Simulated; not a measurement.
# AlH₃ (triplet): trial inputs and their diagnosis at distance Al1–H2 = 4.194 Å

2 inputs are run for AlH₃ (triplet) as typed; the log has to tell whether the result can be used and what must change.

Computed with an electronic-structure code, Gaussian basis. Level: the settings change from run to run.

16 further runs of the same task are left out: 12 that didn't finish, 4 set aside as unsound or not needed.

## Step 1: The system

The geometry derives from a PBE0/def2-TZVP stationary point (not a proven minimum). One bond is set to the value named and the two fragments are kept rigid.

4 atoms, charge 0, spin multiplicity 3.

Atoms are counted from 1 here; the program's logs count them from 0.

Bond lengths: Al1–H3 1.843 Å, Al1–H4 1.843 Å, H3–H4 0.841 Å. Angles: H3–Al1–H4 26.4°, Al1–H3–H4 76.8°, Al1–H4–H3 76.8°.

## Step 2: Attempt 1

The input, in.yaml:

```yaml
crystal:
  periodic: [false, false, false]
  atoms:
    - {symbol: Al, position_ang: [0.000000, 0.154045, -0.059398]}
    - {symbol: H, position_ang: [0.000000, -3.663334, -1.796424]}
    - {symbol: H, position_ang: [0.420650, -0.230141, 1.693226]}
    - {symbol: H, position_ang: [-0.420650, -0.230141, 1.693226]}
basis:
  gaussian: {orbitals: cc-pVDZ}
magnetization: {spin_polarized: true, initial_magnetization: 3}
correlation: {method: ccsd_t, electrons: all}
output: {forces: true}
```

Command:

```
> dft run in.yaml --threads 1 --pin off --events-out ev --progress --plain --max-ram 2393MiB
```

What it wrote:

```text
Error: a molecule whose nuclei and cores have a total charge of 16 cannot have a net charge of 0 together with 3 unpaired electrons
```

Run time: 0.03 s. Hardware: 1 thread of Arm Neoverse V1, shared host.

What is wrong: The run was refused. The number of unpaired electrons doesn't fit the electron count. Cure: make charge and initial_magnetization agree.

## Step 3: Attempt 2

The input, in.yaml:

```yaml
crystal:
  periodic: [false, false, false]
  atoms:
    - {symbol: Al, position_ang: [0.000000, 0.154045, -0.059398]}
    - {symbol: H, position_ang: [0.000000, -3.663334, -1.796424]}
    - {symbol: H, position_ang: [0.420650, -0.230141, 1.693226]}
    - {symbol: H, position_ang: [-0.420650, -0.230141, 1.693226]}
basis:
  gaussian: {orbitals: 6-31G, point_charges: [{charge: 0.50, position_ang: [2.926, 0.668, 0.066]}]}
magnetization: {spin_polarized: false, initial_magnetization: 2}
correlation: {method: fic_mrcisd_q, electrons: all, active_space: {window: {electrons: 8, orbitals: 2}}}
scf: {lower_state_search: full}
```

The command is unchanged.

What it wrote:

```text
Functional definition: HF
  name "HF"
  cite "Fock, Z. Phys. 61, 126 (1930) doi:10.1007/BF01340294"
  parent pbe
  exchange = exact_x
  correlation = 0
235 factors; integrals over basis functions are off by at most 9.3e-4 eV
mean field evaluation 1: about -6624.0431 eV, gradient 7.7e0 eV
mean field evaluation 2: about -6624.0428 eV, gradient 7.7e0 eV
mean field evaluation 4: about -6624.5556 eV, gradient 1.5e0 eV
mean field evaluation 8: about -6624.6002 eV, gradient 2.6e-3 eV
mean field evaluation 16: about -6624.5999 eV, gradient 1.6e-1 eV
mean field evaluation 32: about -6624.5979 eV, gradient 4.3e-1 eV
mean field evaluation 64: about -6624.6002 eV, gradient 2.2e-3 eV
mean field -6624.60023432 eV, -243.4495682961 hartree, gradient 2.4e-6 eV, S^2 2.000000; 7 other end points of the search recorded, 0 dependent functions left out
reference -6624.60023432 eV, -243.4495682961 hartree; 9, 7 occupied and 10, 12 virtual orbitals, 235 factors
Error: 8 electrons in 2 orbitals form no window around the highest filled level of the reference
```

Run time: 0.18 s. Hardware: 1 thread of Arm Neoverse V1, shared host.

What is wrong: The run stopped with an error. The active window can't be built from these electrons and orbitals. Cure: choose counts that fit the spin, the electrons and the basis.

## Step 4: Summary

```
attempt                   level                ended                                                               cause    time
      1  CCSD(T) on UHF/cc-pVDZ              refused     the number of unpaired electrons doesn't fit the electron count  0.03 s
      2     MRCISD+Q(8,2)/6-31G  stopped by an error  the active window can't be built from these electrons and orbitals  0.18 s
```

1 refused, 1 stopped by an error.
